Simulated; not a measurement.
We consider zinc-blende CuCl, described by r²SCAN-D4 (plane waves, PAW).

Settings: plane-wave cutoff 560 eV, 12×12×12 k mesh, Fermi–Dirac smearing 0.01 eV, no spin polarisation, scalar-relativistic PAW data made under PBE.

The cell is scaled about its equilibrium volume:

| V (Å³/atom) | P (GPa) | direct gap at Γ (eV) |
|---|---|---|
| 17.804 | 4.31 | 1.150 |
| 18.183 | 2.70 | 1.098 |
| 18.562 | 1.27 | 1.049 |
| 18.940 | 0.00 | 1.003 |
| 19.319 | -1.12 | 0.960 |
| 19.698 | -2.11 | 0.919 |
| 20.077 | -3.00 | 0.882 |

A straight line through the gaps at Γ against ln V gives a volume deformation potential dE_g(Γ)/d ln V of -2.2 eV: the gap at Γ widens under compression.

Measured, for comparison: band gap 3.39 eV (2 K, zero-point motion not removed; as tabulated in arXiv:1206.3780).
